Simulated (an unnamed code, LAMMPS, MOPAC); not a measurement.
## Zinc-blende GaAs, bulk modulus B0

Reference value: 76.7 GPa (measured, 0 K value with the zero-point phonon effect removed; as tabulated in Mejia-Rodriguez and Trickey (2018), arXiv:1807.09216).

```csv
level (code),value (GPa),cell (Å³/atom)
BOP GaAs.bop.table (LAMMPS),75.1,22.71
PM7 semi-empirical Hartree-Fock (MOPAC),116,22.42
LDA (unnamed code),…,21.99
PBE (unnamed code),…,23.71
PBEsol (unnamed code),…,22.65
r²SCAN (unnamed code),72.3,22.75
B3LYP (VWN-RPA form) (unnamed code),…,23.95
HSE06 (unnamed code),72.2,22.94
PBE0 (unnamed code),73.5,22.87
r²SCAN0 (unnamed code),79.6,22.41
r²SCANh (unnamed code),75.4,22.60
Hartree–Fock (unnamed code),79.5,23.82
```

### Question
Complete the blanks.

### Answer

- LDA (unnamed code), value (GPa): 74.3
- PBE (unnamed code), value (GPa): 60.3
- PBEsol (unnamed code), value (GPa): 69.2
- B3LYP (VWN-RPA form) (unnamed code), value (GPa): 62.1

Errors against the reference: BOP GaAs.bop.table -2.1 %, PM7 semi-empirical Hartree-Fock (MOPAC) +51 %, LDA -3.1 %, PBE -21 %, PBEsol -9.8 %, r²SCAN -5.7 %, B3LYP (VWN-RPA form) -19.0 %, HSE06 -5.9 %, PBE0 -4.2 %, r²SCAN0 +3.8 %, r²SCANh -1.7 %, Hartree–Fock +3.7 %.

Once the reference is moved by up to 1.7 % (a margin picked here for doubts on the reference and the settings) and values within 1.7 % count as equal, the nearest can be r²SCANh (-1.7 %), BOP GaAs.bop.table (-2.1 %), LDA (-3.1 %), Hartree–Fock (+3.7 %) or r²SCAN0 (+3.8 %). Of all the levels in the table, PM7 semi-empirical Hartree-Fock (MOPAC) (+51 %) misses by most. Within 15 %: BOP GaAs.bop.table, LDA, PBEsol, r²SCAN, HSE06, PBE0, r²SCAN0, r²SCANh, Hartree–Fock.

PM7 semi-empirical Hartree-Fock (MOPAC): the method was fitted mainly to molecules. PM7 semi-empirical Hartree-Fock (MOPAC): the run uses a supercell at the zone centre in place of a k mesh. Each level is taken at its own relaxed cell. Cutoffs and k meshes differ between the levels. The unnamed code's density-functional and Hartree–Fock values are scalar-relativistic unless marked +SOC, with PAW data made under PBE.

Empirical potentials (BOP GaAs.bop.table) are fitted to chosen data: where that held the value shown, agreement is built in, and what lay outside the fit can be far off.

Differences are worked out from the printed values.
